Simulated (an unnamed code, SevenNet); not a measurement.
2H WSe2: properties by level of theory

Reference values: lattice constant a 3.282 Å (measured, 300 K, no zero-point or thermal correction; as tabulated in arXiv:1605.07067); lattice parameter c 12.96 Å (measured, 300 K, not corrected to a static lattice; as tabulated in arXiv:1605.07067).

| level (code) | lattice constant a (Å) | c axis length (Å) |
|---|---|---|
| SevenNet-l3i5 | 3.326 | 14.898 |
| PBE (unnamed code) | … | 15.107 |
| PBEsol+SOC (unnamed code) | … | 13.218 |
| rVV10 (unnamed code) | 3.352 | … |
| r²SCAN+SOC (unnamed code) | 3.315 | 13.709 |

Task: Fill in the missing entries.

Result: 
- PBE (unnamed code), lattice constant a (Å): 3.321
- PBEsol+SOC (unnamed code), lattice constant a (Å): 3.270
- rVV10 (unnamed code), c axis length (Å): 13.181

Differences from the reference values (errors of the level alone only where the reference is corrected to a static lattice):

| level | lattice constant a (%) | lattice parameter c (%) |
|---|---|---|
| SevenNet-l3i5 | +1.34 | +15.0 |
| PBE | +1.19 | +16.6 |
| PBEsol+SOC | -0.37 | +1.99 |
| rVV10 | +2.13 | +1.71 |
| r²SCAN+SOC | +1.01 | +5.78 |

Nearest: lattice constant a, not ranked (reference at room or unstated temperature); lattice parameter c, not ranked (reference at room or unstated temperature).

Machine-learned potentials (SevenNet-l3i5) are trained on DFT data: a solid inside that data is no test of them.

Caveats: for a layered or molecular solid the relaxed cell lies over 5 % above the published volume, where the minimum can be shallow (SevenNet-l3i5, PBE, rVV10, r²SCAN+SOC); the cell comes from a level without a dispersion term, which matters for the spacing of layers, chains or molecules (PBE, PBEsol+SOC, r²SCAN+SOC). The unnamed code's density-functional and Hartree–Fock values are scalar-relativistic unless marked +SOC, with PAW data made under PBE.

The crystal itself was run without spin with PBE; a magnetic state was not tried in these runs.

Differences are worked out from the printed values.
